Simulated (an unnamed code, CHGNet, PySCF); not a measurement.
# Rock-salt MgS, cohesive energy

Reference value: 4.04 eV/atom (measured, corrected for zero-point motion; as tabulated in Goldzak et al. (2022), arXiv:2208.04865).

| level (code) | value (eV/atom) | cell (Å³/atom) |
|---|---|---|
| CHGNet 0.3.0 | 4.03 | 17.85 |
| LDA (unnamed code) | 4.36 | 16.87 |
| PBE (unnamed code) | 3.72 | 17.88 |
| r²SCAN (unnamed code) | … | 17.61 |
| PBE0 (PySCF) | … | 17.58 |
| MP2 (PySCF) | 4.37 ± 0.1 | 17.36 |
| CCSD(T) (PySCF) | 4.12 ± 0.1 | 17.56 |

Problem. Fill in the missing entries.

Solution. 
- r²SCAN (unnamed code), value (eV/atom): 4.01
- PBE0 (PySCF), value (eV/atom): 3.75 ± 0.04

Errors against the reference: CHGNet 0.3.0 -0.01 eV/atom, LDA +0.32 eV/atom, PBE -0.32 eV/atom, r²SCAN -0.03 eV/atom, PBE0 -0.29 eV/atom, MP2 +0.33 eV/atom, CCSD(T) +0.08 eV/atom.

Leaving aside CHGNet 0.3.0 (doubt noted below): Once the reference is moved by up to 0.03 eV/atom (a margin picked here for doubts on the reference and the settings) and values within 0.03 eV/atom count as equal, the nearest can be r²SCAN (-0.03 eV/atom) or CCSD(T) (+0.08 eV/atom). By the same margin the farthest can be MP2 (+0.33 eV/atom), LDA (+0.32 eV/atom), PBE (-0.32 eV/atom) or PBE0 (-0.29 eV/atom). Within 0.5 eV/atom: LDA, PBE, r²SCAN, PBE0, MP2, CCSD(T).

A ± on a computed value is a rough bar: the spread of its extrapolation, a floor set from checks against published values, or a statistical error. CHGNet 0.3.0: free atoms can lie outside what these potentials were trained on. CHGNet 0.3.0: the energies of CHGNet 0.3.0 can hold anion corrections fitted to measured formation enthalpies. Each level is taken at its own relaxed cell. Cutoffs differ between the levels. The unnamed code's density-functional and Hartree–Fock values are scalar-relativistic unless marked +SOC, with PAW data made under PBE.

Machine-learned potentials (CHGNet 0.3.0) are trained on DFT data: a solid inside that data is no test of them.

Differences are worked out from the printed values.
